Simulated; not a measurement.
# The cluster W2N2: geometry, orbitals and charge

Aim: characterise the cluster W2N2 as a singlet: its structure, frontier levels and distribution of charge.

Computed with an electronic-structure code, Gaussian basis. Level: RKS PBE0-D4/def2-TZVP.

The runs, in order: a search for the lowest solution at PBE0-D4/def2-SVP; a single point at PBE0-D4/def2-TZVP.

## 1. The relaxed structure

The singlet was relaxed beforehand with PBE-D4/def2-TZVP. At that level it is the lowest of the isomers that a small search found.

4 atoms, charge 0, spin multiplicity 1.

Atoms are counted from 1 here; the program's logs count them from 0.

Bond lengths: W1–W2 2.076 Å, W1–N3 2.045 Å, N3–N4 1.131 Å. Angles: W2–W1–N3 106.7°, W1–N3–N4 175.5°.

W takes a core potential in the def2 sets. No spin-orbit coupling is included.

Bonds by kind at the end (by distance):

| bond | count | shortest (Å) | longest (Å) |
| --- | --- | --- | --- |
| W–W | 1 | 2.076 | 2.076 |
| N–W | 1 | 2.045 | 2.045 |
| N–N | 1 | 1.131 | 1.131 |

## 2. Searching for the lowest solution, PBE0-D4/def2-SVP

start.molden holds the orbitals of an earlier run on this state, given as this run's starting guess.

in.yaml

```yaml
crystal:
  periodic: [false, false, false]
  atoms:
    - {symbol: W, position_ang: [-1.261103, -0.027173, -0.117672]}
    - {symbol: W, position_ang: [-0.901862, -2.017390, -0.584309]}
    - {symbol: N, position_ang: [0.559717, 0.826137, 0.256032]}
    - {symbol: N, position_ang: [1.603258, 1.218426, 0.445958]}
basis:
  gaussian: {orbitals: def2-SVP, initial_orbitals: start.molden}
hamiltonian: {xc: pbe0, dispersion: d4}
output: {orbitals: {seedname: orbitals}}
```

Command:

```console
$ dft run in.yaml --threads 4 --pin off --events-out ev --progress --plain --max-ram 3916MiB
```

Standard output:

```text
Functional definition: PBE0
  name "PBE0"
  cite "Adamo & Barone, J. Chem. Phys. 110, 6158 (1999) doi:10.1063/1.478522"
  cite "Perdew, Burke & Ernzerhof, Phys. Rev. Lett. 77, 3865 (1996) doi:10.1103/PhysRevLett.77.3865"
  parent pbe
  parameter a = 0.25
  parameter kappa = 0.804
  parameter beta = 0.06672455060314922
  exchange = (1 - a)*pbe_x(kappa = kappa, mu = beta*pi^2/3) + a*exact_x
  correlation = pbe_c(beta = beta)
1038 factors; their error is unknown
mean field evaluation 1: about -6556.8012 eV, gradient 8.6e2 eV
mean field evaluation 2: about -6579.3200 eV, gradient 5.5e1 eV
mean field evaluation 4: about -6611.2056 eV, gradient 2.2e1 eV
mean field evaluation 8: about -6619.7146 eV, gradient 8.7e-1 eV
mean field evaluation 16: about -6594.6729 eV, gradient 1.0e2 eV
mean field evaluation 32: about -6619.8255 eV, gradient 1.5e-3 eV
mean field -6619.82548782 eV, -243.2740995986 hartree, gradient 1.1e-5 eV, S^2 0.000000; 5 other end points of the search recorded, 0 dependent functions left out
reference -6619.82551628 eV, -243.2741006443 hartree; 21, 21 occupied and 71, 71 virtual orbitals, 1038 factors
Total energy: -6619.94418820 eV, -243.2784617570 hartree
```

Run time: 2.3 s. Hardware: 4 threads of AMD EPYC 7R43, shared host.

From the report: HOMO -4.83 eV, LUMO -2.48 eV.

## 3. Single point, PBE0-D4/def2-TZVP

in.yaml, as its differences from that of step 2:

```diff
@@ -8,4 +8,5 @@
 basis:
-  gaussian: {orbitals: def2-SVP, initial_orbitals: start.molden}
+  gaussian: {orbitals: def2-TZVP, initial_orbitals: start.molden}
 hamiltonian: {xc: pbe0, dispersion: d4}
+scf: {omitted_lower_state_checks: [starts]}
 output: {orbitals: {seedname: orbitals}}
```

Launched as before.

Standard output:

```text
Functional definition: PBE0
  name "PBE0"
  cite "Adamo & Barone, J. Chem. Phys. 110, 6158 (1999) doi:10.1063/1.478522"
  cite "Perdew, Burke & Ernzerhof, Phys. Rev. Lett. 77, 3865 (1996) doi:10.1103/PhysRevLett.77.3865"
  parent pbe
  parameter a = 0.25
  parameter kappa = 0.804
  parameter beta = 0.06672455060314922
  exchange = (1 - a)*pbe_x(kappa = kappa, mu = beta*pi^2/3) + a*exact_x
  correlation = pbe_c(beta = beta)
these checks for a lower state are left out or cut short: starts
1110 factors; their error is unknown
mean field evaluation 1: about -6622.0087 eV, gradient 1.0e2 eV
mean field evaluation 2: about -6623.7281 eV, gradient 1.8e0 eV
mean field evaluation 4: about -6623.7720 eV, gradient 2.4e-1 eV
mean field evaluation 8: about -6623.7721 eV, gradient 2.1e-5 eV
mean field -6623.77207263 eV, -243.4191339152 hartree, gradient 2.1e-5 eV, S^2 0.000000; 0 other end points of the search recorded, 0 dependent functions left out
reference -6623.77210016 eV, -243.4191349269 hartree; 21, 21 occupied and 121, 121 virtual orbitals, 1110 factors
Total energy: -6623.89077208 eV, -243.4234960396 hartree
Checks for a lower state left out: starts
```

It took 1.5 s on 4 threads of AMD EPYC 7R43, shared host.

From the report: HOMO -4.82 eV, LUMO -2.52 eV.

Mulliken charges, from this run's orbitals:

| atom | value (e) |
| --- | --- |
| W1 | 0.16 |
| W2 | 0.00 |
| N3 | -0.07 |
| N4 | -0.09 |

Largest Mayer bond orders: W1–W2 5.02; N3–N4 2.41; W1–N3 0.73; W2–N4 0.19; W1–N4 0.17.

## 4. Summary of results

| quantity | value |
| --- | --- |
| point group | Cs |
| W–W bond | 2.076 Å |
| HOMO, LUMO at PBE0-D4/def2-TZVP | -4.82, -2.52 eV |

**Reading.** No usable vibrations, so a minimum isn't proven. Whether this spin is the lowest isn't tested here.
